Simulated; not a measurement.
**BH₂− (singlet): trial inputs and their diagnosis at distance B1–H2 = 2.307 Å**

2 inputs are run for BH₂− (singlet) as typed; the log has to tell whether the result can be used and what must change.

Method: the settings change from run to run; program: unnamed code, Gaussian basis.

16 further runs of the same task are left out: 2 for a known fault of the program, 13 that didn't finish, 1 set aside as unsound or not needed.

**1. What is computed**

The geometry derives from a PBE0/def2-TZVPD stationary point (not a proven minimum). One bond is set to the value named and the two fragments are kept rigid.

3 atoms, charge -1, spin multiplicity 1.

Atoms are counted from 1 here; the program's logs count them from 0.

Bond lengths: B1–H3 1.247 Å.

**2. Input 1**

The input, in.yaml:

```yaml
crystal:
  periodic: [false, false, false]
  atoms:
    - {symbol: B, position_ang: [0.000000, -0.175791, 0.064717]}
    - {symbol: H, position_ang: [0.000000, 1.276319, -1.727941]}
    - {symbol: H, position_ang: [0.000000, 0.609191, 1.033793]}
basis:
  gaussian: {orbitals: "6-31++G**"}
total_charge: -1
correlation: {method: sc_nevpt2, electrons: valence, active_space: {window: {electrons: 2, orbitals: 2}, states: [{multiplicity: 1, irrep: E1u, weights: [1]}]}}
```

Started as:

```
dft run in.yaml --threads 1 --pin off --events-out ev --progress --plain --max-ram 2393MiB
```

What it wrote:

```text
Functional definition: HF
  name "HF"
  cite "Fock, Z. Phys. 61, 126 (1930) doi:10.1007/BF01340294"
  parent pbe
  exchange = exact_x
  correlation = 0
the irreps are read with x along [0.000, 1.000, 0.000], y along [0.000, 0.000, 1.000] and z along [1.000, 0.000, 0.000] of the geometry given
500 factors; integrals over basis functions are off by at most 1.9e-7 eV
mean field evaluation 1: about -696.2685 eV, gradient 1.4e1 eV
mean field evaluation 2: about -696.2690 eV, gradient 1.4e1 eV
mean field evaluation 4: about -697.7008 eV, gradient 1.6e0 eV
mean field evaluation 8: about -697.7454 eV, gradient 1.0e-3 eV
mean field evaluation 16: about -697.5742 eV, gradient 4.6e0 eV
mean field -697.74540839 eV, -25.6416708096 hartree, gradient 9.6e-6 eV, S^2 0.000000; 0 other end points of the search recorded, 0 dependent functions left out; unrestricted orbitals would lower it
reference -697.74540839 eV, -25.6416708096 hartree; 4, 4 occupied and 27, 27 virtual orbitals, 500 factors
Error: the irrep E1u is not accepted for these orbitals, which take A', A'', or 1 to 2
```

It took 0.15 s on 1 thread of Arm Neoverse V1, shared host.

What is wrong: The run stopped with an error. The symmetry label isn't in the molecule's group. Cure: name an irrep that the log lists.

**3. Input 2**

The input, in.yaml:

```yaml
crystal:
  periodic: [false, false, false]
  atoms:
    - {symbol: B, position_ang: [0.000000, -0.175791, 0.064717]}
    - {symbol: H, position_ang: [0.000000, 1.276319, -1.727941]}
    - {symbol: H, position_ang: [0.000000, 0.609191, 1.033793]}
basis:
  gaussian: {orbitals: "6-31++G**"}
total_charge: -1
magnetization: {spin_polarized: false}
correlation: {method: ccsd, electrons: outside_noble_gas}
symmetry: c1
output: {forces: true}
```

Launched as before.

What it wrote:

```text
Error: YAML parse error: error: line 12 column 1: unknown field `symmetry`, expected one of crystal, accuracy, basis, kpoints, hamiltonian, magnetization, projection, total_charge, correlation, batch, efield, external_charges, scf, relax, neb, saddle, md, ramp, phonons, dielectric, real_time, elastic, magnetic_configurations, gw, evaluate, workflow, output, checkpoint, execution
  --> <input>:12:1
   |
10 | magnetization: {spin_polarized: false}
11 | correlation: {method: ccsd, electrons: outside_noble_gas}
12 | symmetry: c1
   | ^ unknown field `symmetry`, expected one of crystal, accuracy, basis, kpoints, hamiltonian, magnetization, projection, total_charge, correlation, batch, efield, external_charges, scf, relax, neb, saddle, md, ramp, phonons, dielectric, real_time, elastic, magnetic_configurations, gw, evaluate, workflow, output, checkpoint, execution
13 | output: {forces: true}
   |
```

It took 0.03 s on 1 thread of Arm Neoverse V1, shared host.

What is wrong: The run was refused. The input holds a key that the program doesn't read here. To mend it, remove it or spell it as the reference does.

**4. Summary**

```csv
input,level,ended,cause,time
1,"NEVPT2(2,2)/6-31++G**",stopped by an error,the symmetry label isn't in the molecule's group,0.15 s
2,CCSD on RHF/6-31++G**,refused,the input holds a key that the program doesn't read here,0.03 s
```

1 stopped by an error, 1 refused.
